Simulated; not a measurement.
**PH3+ (quartet): one geometry, many settings**

Aim: run PH3+ (quartet) at one geometry under a spread of methods and options, and see what each costs and gives.

Computed with an electronic-structure code, Gaussian basis. Level: the settings change from run to run.

10 further runs of the same task are left out: 3 that didn't finish, 7 set aside as unsound or not needed. Runs told in other sessions of the task aren't counted.

## (1) The geometry

The geometry is a PBE0/def2-TZVP stationary point (not a proven minimum) of the parent state, kept for this charge and spin.

4 atoms, charge 1, spin multiplicity 4.

Atoms are counted from 1 here; the program's logs count them from 0.

Bond lengths: P1–H2 1.405 Å, P1–H3 1.405 Å, P1–H4 1.405 Å. Angles: H2–P1–H3 113.3°, H2–P1–H4 113.3°, H3–P1–H4 113.3°.

## (2) MP2 on ROHF/def2-SVPD

Contents of in.yaml:

```yaml
crystal:
  periodic: [false, false, false]
  atoms:
    - {symbol: P, position_ang: [0.000079, -0.000045, -0.032941]}
    - {symbol: H, position_ang: [1.354052, 0.014506, 0.340675]}
    - {symbol: H, position_ang: [-0.690409, 1.166785, 0.334178]}
    - {symbol: H, position_ang: [-0.666085, -1.179917, 0.337423]}
basis:
  gaussian: {orbitals: def2-SVPD}
total_charge: 1
magnetization: {spin_polarized: false, initial_magnetization: 3}
correlation: {method: mp2, electrons: valence}
accuracy: high
```

Launch:

```sh
> dft run in.yaml --threads 1 --pin off --events-out ev --progress --plain --max-ram 2393MiB
```

What it wrote:

```text
Functional definition: HF
  name "HF"
  cite "Fock, Z. Phys. 61, 126 (1930) doi:10.1007/BF01340294"
  parent pbe
  exchange = exact_x
  correlation = 0
892 factors; integrals over basis functions are off by at most 3.3e-9 eV
mean field evaluation 1: about -9296.0372 eV, gradient 9.5e0 eV
mean field evaluation 2: about -9296.0413 eV, gradient 9.6e0 eV
mean field evaluation 4: about -9297.4395 eV, gradient 2.5e0 eV
mean field evaluation 8: about -9297.8225 eV, gradient 2.6e-1 eV
mean field evaluation 16: about -9297.8261 eV, gradient 5.6e-8 eV
mean field evaluation 32: about -9296.8766 eV, gradient 7.1e-6 eV
mean field evaluation 64: about -9297.8261 eV, gradient 5.8e-5 eV
mean field evaluation 96: about -9297.6629 eV, gradient 4.3e0 eV
mean field evaluation 128: about -9297.8261 eV, gradient 8.3e-4 eV
mean field evaluation 160: about -9297.5287 eV, gradient 1.2e-4 eV
mean field -9297.82609992 eV, -341.6888068791 hartree, gradient 5.6e-8 eV, S^2 3.750000; 17 other end points of the search recorded, 0 dependent functions left out
mean field evaluation 192: about -9297.0046 eV, gradient 5.1e0 eV
mean field evaluation 224: about -9297.9306 eV, gradient 2.1e-4 eV
mean field evaluation 256: about -9297.6939 eV, gradient 2.3e-4 eV
5 core orbitals not correlated: weight in the atoms' cores, before any rotation towards them, 1.000 or more for the frozen orbitals, at most 0.000 for the correlated occupied ones
reference -9297.82609992 eV, -341.6888068791 hartree; 5, 2 occupied and 38, 41 virtual orbitals, 892 factors
second order -2.65802754 eV of doubles, -0.06494561 eV of singles
Total energy: -9300.54907307 eV, -341.7888742966 hartree
```

Wall time 2.5 s (1 thread of Arm Neoverse V1, shared host).

## (3) CCSD(T) on ROHF/6-31G*

in.yaml, as its differences from that of step 2:

```diff
@@ -8,6 +8,5 @@
 basis:
-  gaussian: {orbitals: def2-SVPD}
+  gaussian: {orbitals: "6-31G*"}
 total_charge: 1
 magnetization: {spin_polarized: false, initial_magnetization: 3}
-correlation: {method: mp2, electrons: valence}
-accuracy: high
+correlation: {method: ccsd_t, electrons: all}
```

Launched as before.

What it wrote (excerpt; [...] marks lines left out):

```text
Functional definition: HF
  name "HF"
  cite "Fock, Z. Phys. 61, 126 (1930) doi:10.1007/BF01340294"
  parent pbe
[...]
261 factors; integrals over basis functions are off by at most 8.3e-4 eV
[...]
mean field -9299.81504787 eV, -341.7618993682 hartree, gradient 2.8e-6 eV, S^2 3.750000; 13 other end points of the search recorded, 0 dependent functions left out
[...]
determinant -9299.81504787 eV, -341.7618993682 hartree, with singles and doubles -9302.83417296 eV, -341.8728501688 hartree
determinant -9299.37407623 eV, -341.7456939595 hartree, with singles and doubles -9302.76645239 eV, -341.8703614839 hartree
determinant -9298.76627345 eV, -341.7233576192 hartree, with singles and doubles -9302.40432462 eV, -341.8570535336 hartree
determinant -9298.47664551 eV, -341.7127139887 hartree, with singles and doubles -9301.86526336 eV, -341.8372433978 hartree
determinant -9298.13744072 eV, -341.7002484425 hartree, with singles and doubles -9301.81521874 eV, -341.8354042919 hartree
determinant -9297.85170677 eV, -341.6897479137 hartree, with singles and doubles -9301.23279642 eV, -341.8140006664 hartree
determinant -9299.81504787 eV, -341.7618993682 hartree, with singles and doubles -9302.84269790 eV, -341.8731634547 hartree
determinant -9299.37407623 eV, -341.7456939595 hartree, with singles and doubles -9302.77478874 eV, -341.8706678391 hartree
determinant -9298.76627345 eV, -341.7233576192 hartree, with singles and doubles -9302.41558408 eV, -341.8574673111 hartree
[...]
reference -9299.81504787 eV, -341.7618993682 hartree; 10, 7 occupied and 15, 18 virtual orbitals, 261 factors
second order -2.32438898 eV of doubles, -0.05694328 eV of singles
cycle   1  -3.02764655 eV  change    3.5e-6 eV  update   2.8e-6
perturbative correction -0.08570910 eV, -0.0031497514 hartree
Total energy: -9302.92840353 eV, -341.8763130783 hartree
```

It took 2.2 s on 1 thread of Arm Neoverse V1, shared host.

From the report: correlation -3.1134 eV; T1 0.019; largest double amplitude 0.09.

## (4) CCSD(T)/def2-mTZVP

in.yaml, as its differences from that of step 3:

```diff
@@ -8,5 +8,6 @@
 basis:
-  gaussian: {orbitals: "6-31G*"}
+  gaussian: {orbitals: def2-mTZVP}
 total_charge: 1
-magnetization: {spin_polarized: false, initial_magnetization: 3}
+magnetization: {spin_polarized: true, initial_magnetization: 3}
+hamiltonian: {xc: {name: PBE0}}
 correlation: {method: ccsd_t, electrons: all}
```

Same command.

What it wrote (excerpt; [...] marks lines left out):

```text
Functional definition: PBE0
  name "PBE0"
  cite "Adamo & Barone, J. Chem. Phys. 110, 6158 (1999) doi:10.1063/1.478522"
  cite "Perdew, Burke & Ernzerhof, Phys. Rev. Lett. 77, 3865 (1996) doi:10.1103/PhysRevLett.77.3865"
  parent pbe
[...]
284 factors; integrals over basis functions are off by at most 8.2e-4 eV
[...]
mean field -9313.87721247 eV, -342.2786743856 hartree, gradient 1.6e-6 eV, S^2 3.753059; 11 other end points of the search recorded, 0 dependent functions left out
reference -9300.32034555 eV, -341.7804687153 hartree; 10, 7 occupied and 21, 24 virtual orbitals, 284 factors
second order -3.14422035 eV of doubles, -0.17196426 eV of singles
cycle   1  -3.65953266 eV  change   -3.4e-1 eV  update   4.9e-2
[...]
cycle  14  -3.83924574 eV  change   -7.0e-6 eV  update   7.0e-6
perturbative correction -0.10815075 eV, -0.0039744667 hartree
Total energy: -9304.26774204 eV, -341.9255328606 hartree
```

Run time: 2.8 s. Hardware: 1 thread of Arm Neoverse V1, shared host.

From the report: ⟨S²⟩ of the determinant 3.753 (pure quartet: 3.75); correlation -3.9474 eV; T1 0.011; largest double amplitude 0.09. The orbitals are Kohn-Sham ones, so correlation energy and T1 don't compare with those on Hartree-Fock orbitals.

## (5) CCSD(T) on UHF/cc-pVDZ

in.yaml, as its differences from that of step 4:

```diff
@@ -8,6 +8,5 @@
 basis:
-  gaussian: {orbitals: def2-mTZVP}
+  gaussian: {orbitals: cc-pVDZ}
 total_charge: 1
 magnetization: {spin_polarized: true, initial_magnetization: 3}
-hamiltonian: {xc: {name: PBE0}}
-correlation: {method: ccsd_t, electrons: all}
+correlation: {method: ccsd_t, electrons: outside_noble_gas}
```

Launched as before.

What it wrote (excerpt; [...] marks lines left out):

```text
Functional definition: HF
  name "HF"
  cite "Fock, Z. Phys. 61, 126 (1930) doi:10.1007/BF01340294"
  parent pbe
[...]
321 factors; integrals over basis functions are off by at most 1.2e-3 eV
[...]
mean field -9300.69442859 eV, -341.7942160135 hartree, gradient 2.3e-6 eV, S^2 3.758560; 15 other end points of the search recorded, 0 dependent functions left out
determinant -9300.69442859 eV, -341.7942160135 hartree, with singles and doubles -9303.91760754 eV, -341.9126656551 hartree
determinant -9300.38335521 eV, -341.7827842777 hartree, with singles and doubles -9303.85493531 eV, -341.9103624932 hartree
determinant -9299.97326524 eV, -341.7677137492 hartree, with singles and doubles -9303.39646427 eV, -341.8935139933 hartree
determinant -9299.42974621 eV, -341.7477397933 hartree, with singles and doubles -9302.93089393 eV, -341.8764045990 hartree
[...]
determinant -9298.93722360 eV, -341.7296399212 hartree, with singles and doubles -9302.45733506 eV, -341.8590016316 hartree
determinant -9300.69442859 eV, -341.7942160135 hartree, with singles and doubles -9303.92429414 eV, -341.9129113834 hartree
determinant -9300.38335521 eV, -341.7827842777 hartree, with singles and doubles -9303.85997367 eV, -341.9105476494 hartree
determinant -9299.97326524 eV, -341.7677137492 hartree, with singles and doubles -9303.40530999 eV, -341.8938390674 hartree
5 core orbitals not correlated: weight in the atoms' cores, before any rotation towards them, 1.000 or more for the frozen orbitals, at most 0.000 for the correlated occupied ones
reference -9300.69442859 eV, -341.7942160135 hartree; 5, 2 occupied and 23, 26 virtual orbitals, 321 factors
second order -2.50934253 eV of doubles, -0.00000000 eV of singles
cycle   1  -3.22986163 eV  change    3.9e-6 eV  update   3.5e-6
perturbative correction -0.10034192 eV, -0.0036874976 hartree
Total energy: -9304.02463214 eV, -341.9165987369 hartree
```

Wall time 1.9 s (1 thread of Arm Neoverse V1, shared host).

From the report: ⟨S²⟩ of the determinant 3.759 (pure quartet: 3.75); correlation -3.3302 eV; T1 0.028; largest double amplitude 0.09.

## (6) CCSDT(Q)/B on UHF/def2-mTZVP

in.yaml, as its differences from that of step 5:

```diff
@@ -8,5 +8,6 @@
 basis:
-  gaussian: {orbitals: cc-pVDZ}
+  gaussian: {orbitals: def2-mTZVP}
 total_charge: 1
 magnetization: {spin_polarized: true, initial_magnetization: 3}
-correlation: {method: ccsd_t, electrons: outside_noble_gas}
+correlation: {method: ccsdt_q_b, electrons: outside_noble_gas}
+output: {forces: true}
```

Launched as before.

What it wrote (excerpt; [...] marks lines left out):

```text
Functional definition: HF
  name "HF"
  cite "Fock, Z. Phys. 61, 126 (1930) doi:10.1007/BF01340294"
  parent pbe
[...]
506 factors; integrals over basis functions are off by at most 1.8e-7 eV
[...]
mean field -9300.57692139 eV, -341.7898977036 hartree, gradient 2.4e-6 eV, S^2 3.756858; 12 other end points of the search recorded, 0 dependent functions left out
determinant -9300.57692139 eV, -341.7898977036 hartree, with singles and doubles -9303.32201253 eV, -341.8907779422 hartree
determinant -9300.18773422 eV, -341.7755953388 hartree, with singles and doubles -9303.26614758 eV, -341.8887249433 hartree
determinant -9299.83572347 eV, -341.7626591826 hartree, with singles and doubles -9302.83720186 eV, -341.8729614787 hartree
determinant -9299.14865403 eV, -341.7374098464 hartree, with singles and doubles -9302.29345191 eV, -341.8529790368 hartree
[...]
5 core orbitals not correlated: weight in the atoms' cores, before any rotation towards them, 1.000 or more for the frozen orbitals, at most 0.000 for the correlated occupied ones
reference -9300.57692139 eV, -341.7898977036 hartree; 5, 2 occupied and 21, 24 virtual orbitals, 506 factors
second order -2.09926669 eV of doubles, -0.00000000 eV of singles
cycle   1  -2.52258425 eV  change   -4.2e-1 eV  update   6.0e-2
[...]
cycle  24  -2.92769558 eV  change   -3.0e-7 eV  update   2.1e-7
perturbative correction -0.01081751 eV, -0.0003975363 hartree
[...]
Total energy: -9303.51543448 eV, -341.8978860680 hartree
Atom 0 at     0.000079    -0.000045    -0.032941 Å, force    -5.173605    -0.056229    -1.882614 eV/Å
Atom 1 at     1.354052     0.014506     0.340675 Å, force     9.122496     0.096754     1.588947 eV/Å
Atom 2 at    -0.690409     1.166785     0.334178 Å, force    -1.998666     2.316452     0.143602 eV/Å
Atom 3 at    -0.666085    -1.179917     0.337423 Å, force    -1.950225    -2.356977     0.150065 eV/Å
Dipole moment:    -0.077409    -0.000734     0.049617 e Å
```

Wall time 22 s (1 thread of Arm Neoverse V1, shared host); peak memory 0.3 GiB.

From the report: ⟨S²⟩ of the determinant 3.757 (pure quartet: 3.75); correlation -2.9385 eV; T1 0.070; largest double amplitude 0.38.

## (7) BCCD(T) on ROHF/cc-pVDZ

Contents of in.yaml:

```yaml
crystal:
  periodic: [false, false, false]
  atoms:
    - {symbol: P, position_ang: [0.000079, -0.000045, -0.032941]}
    - {symbol: H, position_ang: [1.354052, 0.014506, 0.340675]}
    - {symbol: H, position_ang: [-0.690409, 1.166785, 0.334178]}
    - {symbol: H, position_ang: [-0.666085, -1.179917, 0.337423]}
basis:
  gaussian: {orbitals: cc-pVDZ, point_charges: [{charge: 0.50, position_ang: [5.091, 0.779, -0.352]}]}
total_charge: 1
magnetization: {spin_polarized: false, initial_magnetization: 3}
correlation: {method: bccd_t, electrons: outside_noble_gas}
scf: {lower_state_search: off}
```

Launched as before.

What it wrote (excerpt; [...] marks lines left out):

```text
Functional definition: HF
  name "HF"
  cite "Fock, Z. Phys. 61, 126 (1930) doi:10.1007/BF01340294"
  parent pbe
[...]
321 factors; integrals over basis functions are off by at most 1.2e-3 eV
[...]
mean field -9299.19483225 eV, -341.7391068646 hartree, gradient 1.6e-6 eV, S^2 3.750000; 0 other end points of the search recorded, 0 dependent functions left out
5 core orbitals not correlated: weight in the atoms' cores, before any rotation towards them, 1.000 or more for the frozen orbitals, at most 0.000 for the correlated occupied ones
reference -9299.19483225 eV, -341.7391068646 hartree; 5, 2 occupied and 23, 26 virtual orbitals, 321 factors
second order -2.53905534 eV of doubles, -0.06024399 eV of singles
cycle   1  -3.09490469 eV  change   -4.9e-1 eV  update   5.7e-2
[...]
cycle  22  -3.31458920 eV  change    3.0e-6 eV  update   4.5e-6
perturbative correction -0.10832865 eV, -0.0039810044 hartree
Total energy: -9302.61775010 eV, -341.8648967754 hartree
Checks for a lower state left out: stability, starts, cluster_reference, orbital_swaps, neighbouring_geometries, increment
```

Run time: 0.51 s. Hardware: 1 thread of Arm Neoverse V1, shared host.

From the report: correlation -3.4229 eV; largest double amplitude 0.08.

## (8) CCSDT on UHF/cc-pVDZ

Contents of in.yaml:

```yaml
crystal:
  periodic: [false, false, false]
  atoms:
    - {symbol: P, position_ang: [0.000079, -0.000045, -0.032941]}
    - {symbol: H, position_ang: [1.354052, 0.014506, 0.340675]}
    - {symbol: H, position_ang: [-0.690409, 1.166785, 0.334178]}
    - {symbol: H, position_ang: [-0.666085, -1.179917, 0.337423]}
basis:
  gaussian: {orbitals: cc-pVDZ}
total_charge: 1
magnetization: {spin_polarized: true, initial_magnetization: 3}
correlation: {method: ccsdt, electrons: valence}
accuracy: high
output: {forces: true}
```

The command is unchanged.

What it wrote (excerpt; [...] marks lines left out):

```text
Functional definition: HF
  name "HF"
  cite "Fock, Z. Phys. 61, 126 (1930) doi:10.1007/BF01340294"
  parent pbe
[...]
699 factors; integrals over basis functions are off by at most 3.0e-9 eV
[...]
mean field -9300.69446832 eV, -341.7942174737 hartree, gradient 5.8e-8 eV, S^2 3.758560; 15 other end points of the search recorded, 0 dependent functions left out
determinant -9300.69446832 eV, -341.7942174737 hartree, with singles and doubles -9303.91763259 eV, -341.9126665760 hartree
determinant -9300.38339586 eV, -341.7827857714 hartree, with singles and doubles -9303.85496298 eV, -341.9103635102 hartree
determinant -9299.97330225 eV, -341.7677151092 hartree, with singles and doubles -9303.39648751 eV, -341.8935148474 hartree
determinant -9299.42978578 eV, -341.7477412475 hartree, with singles and doubles -9302.93092362 eV, -341.8764056901 hartree
[...]
5 core orbitals not correlated: weight in the atoms' cores, before any rotation towards them, 1.000 or more for the frozen orbitals, at most 0.000 for the correlated occupied ones
reference -9300.69446832 eV, -341.7942174737 hartree; 5, 2 occupied and 23, 26 virtual orbitals, 699 factors
second order -2.50934580 eV of doubles, -0.00000000 eV of singles
cycle   1  -2.98679403 eV  change   -4.8e-1 eV  update   6.2e-2
[...]
cycle  37  -3.41571551 eV  change  -3.0e-10 eV  update  4.3e-10
[...]
Total energy: -9304.11018384 eV, -341.9197427036 hartree
Atom 0 at     0.000079    -0.000045    -0.032941 Å, force    -6.095227    -0.065785    -1.884759 eV/Å
Atom 1 at     1.354052     0.014506     0.340675 Å, force     9.710850     0.103086     1.758294 eV/Å
Atom 2 at    -0.690409     1.166785     0.334178 Å, force    -1.830628     2.182646     0.060188 eV/Å
Atom 3 at    -0.666085    -1.179917     0.337423 Å, force    -1.784995    -2.219948     0.066276 eV/Å
Dipole moment:    -0.087719    -0.000850     0.042949 e Å
```

It took 26 s on 1 thread of Arm Neoverse V1, shared host; peak memory 0.25 GiB.

From the report: ⟨S²⟩ of the determinant 3.759 (pure quartet: 3.75); correlation -3.4157 eV; T1 0.062; largest double amplitude 0.38.

## (9) CASCI(7,7)/STO-3G

Contents of in.yaml:

```yaml
crystal:
  periodic: [false, false, false]
  atoms:
    - {symbol: P, position_ang: [0.000079, -0.000045, -0.032941]}
    - {symbol: H, position_ang: [1.354052, 0.014506, 0.340675]}
    - {symbol: H, position_ang: [-0.690409, 1.166785, 0.334178]}
    - {symbol: H, position_ang: [-0.666085, -1.179917, 0.337423]}
basis:
  gaussian: {orbitals: STO-3G, point_charges: [{charge: 0.50, position_ang: [5.516, -0.760, 0.388]}]}
total_charge: 1
magnetization: {spin_polarized: false, initial_magnetization: 3}
hamiltonian: {pseudopotentials: {relativity: none}}
correlation: {active_space: {window: {electrons: 7, orbitals: 7}, fixed_orbitals: true}}
```

Same command.

What it wrote:

```text
Functional definition: HF
  name "HF"
  cite "Fock, Z. Phys. 61, 126 (1930) doi:10.1007/BF01340294"
  parent pbe
  exchange = exact_x
  correlation = 0
131 factors; integrals over basis functions are off by at most 1.5e-5 eV
mean field evaluation 1: about -9192.8376 eV, gradient 6.1e0 eV
mean field evaluation 2: about -9192.8732 eV, gradient 6.0e0 eV
mean field evaluation 4: about -9193.8245 eV, gradient 1.8e0 eV
mean field evaluation 8: about -9193.9276 eV, gradient 1.9e-1 eV
mean field evaluation 16: about -9194.6665 eV, gradient 2.5e-4 eV
mean field -9194.72566292 eV, -337.8999357034 hartree, gradient 2.1e-6 eV, S^2 3.750000; 1 other end points of the search recorded, 0 dependent functions left out
reference -9194.72566292 eV, -337.8999357034 hartree; 10, 7 occupied and 2, 5 virtual orbitals, 131 factors
state -9196.02233208 eV, -337.9475874162 hartree
Total energy: -9196.02233208 eV, -337.9475874162 hartree
```

It took 0.12 s on 1 thread of Arm Neoverse V1, shared host.

From the report: 441 determinants; active occupations 1.95, 1.86, 1.13, 1.00, 0.87, 0.13, 0.06.

## (10) CCSD on UHF/6-31G*

Contents of in.yaml:

```yaml
crystal:
  periodic: [false, false, false]
  atoms:
    - {symbol: P, position_ang: [0.000079, -0.000045, -0.032941]}
    - {symbol: H, position_ang: [1.354052, 0.014506, 0.340675]}
    - {symbol: H, position_ang: [-0.690409, 1.166785, 0.334178]}
    - {symbol: H, position_ang: [-0.666085, -1.179917, 0.337423]}
basis:
  gaussian: {orbitals: "6-31G*"}
total_charge: 1
magnetization: {spin_polarized: true, initial_magnetization: 3}
correlation: {method: ccsd, electrons: valence}
accuracy: high
```

Launched as before.

What it wrote (excerpt; [...] marks lines left out):

```text
Functional definition: HF
  name "HF"
  cite "Fock, Z. Phys. 61, 126 (1930) doi:10.1007/BF01340294"
  parent pbe
[...]
461 factors; integrals over basis functions are off by at most 3.8e-9 eV
[...]
mean field -9299.89976240 eV, -341.7650125696 hartree, gradient 2.9e-8 eV, S^2 3.757263; 14 other end points of the search recorded, 0 dependent functions left out
determinant -9299.89976240 eV, -341.7650125696 hartree, with singles and doubles -9302.56482832 eV, -341.8629519357 hartree
determinant -9299.52112723 eV, -341.7510979840 hartree, with singles and doubles -9302.48966761 eV, -341.8601898306 hartree
determinant -9299.20153340 eV, -341.7393531272 hartree, with singles and doubles -9302.11980426 eV, -341.8465976033 hartree
determinant -9298.56081774 eV, -341.7158072611 hartree, with singles and doubles -9301.59578964 eV, -341.8273404211 hartree
[...]
determinant -9298.04972003 eV, -341.6970247666 hartree, with singles and doubles -9300.96636024 eV, -341.8042093173 hartree
determinant -9299.89976240 eV, -341.7650125696 hartree, with singles and doubles -9302.57228198 eV, -341.8632258528 hartree
determinant -9299.52112723 eV, -341.7510979840 hartree, with singles and doubles -9302.49913643 eV, -341.8605378036 hartree
determinant -9299.20153340 eV, -341.7393531272 hartree, with singles and doubles -9302.13428255 eV, -341.8471296706 hartree
5 core orbitals not correlated: weight in the atoms' cores, before any rotation towards them, 1.000 or more for the frozen orbitals, at most 0.000 for the correlated occupied ones
reference -9299.89976240 eV, -341.7650125696 hartree; 5, 2 occupied and 15, 18 virtual orbitals, 461 factors
second order -2.01254794 eV of doubles, -0.00000000 eV of singles
cycle   1  -2.67251787 eV  change    1.7e-6 eV  update   2.2e-6
[...]
cycle  20  -2.67251672 eV  change  -4.0e-10 eV  update  2.9e-10
Total energy: -9302.57227911 eV, -341.8632257474 hartree
```

Run time: 1.4 s. Hardware: 1 thread of Arm Neoverse V1, shared host.

From the report: ⟨S²⟩ of the determinant 3.757 (pure quartet: 3.75); correlation -2.6725 eV; T1 0.025; largest double amplitude 0.09.

## (11) The runs in one table

| level | correlated | functions | energy (eV) | time |
| --- | --- | --- | --- | --- |
| MP2 on ROHF/def2-SVPD | valence | 48 | -9300.5491 | 2.5 s |
| CCSD(T) on ROHF/6-31G* | all | 25 | -9302.9284 | 2.2 s |
| CCSD(T)/def2-mTZVP (on PBE0 orbitals) | all | 31 | -9304.2677 | 2.8 s |
| CCSD(T) on UHF/cc-pVDZ | outside noble gas | 33 | -9304.0246 | 1.9 s |
| CCSDT(Q)/B on UHF/def2-mTZVP | outside noble gas | 31 | -9303.5154 | 22 s |
| BCCD(T) on ROHF/cc-pVDZ (beside a point charge) | outside noble gas | 33 | -9302.6178 | 0.51 s |
| CCSDT on UHF/cc-pVDZ | valence | 33 | -9304.1102 | 26 s |
| CASCI(7,7)/STO-3G (beside a point charge) |  | 12 | -9196.0223 | 0.12 s |
| CCSD on UHF/6-31G* | valence | 25 | -9302.5723 | 1.4 s |

## (12) Summary of results

| quantity | value |
| --- | --- |
| runs | 9 |
| quickest | CASCI(7,7)/STO-3G (beside a point charge), 0.12 s |
| slowest | CCSDT on UHF/cc-pVDZ, 26 s |

**Reading.** Total energies in different bases, with other cores or another treatment of relativity can't be set against each other. CCSDT on UHF/cc-pVDZ took 213 times as long as CASCI(7,7)/STO-3G (beside a point charge); the jobs differ in more than the method.
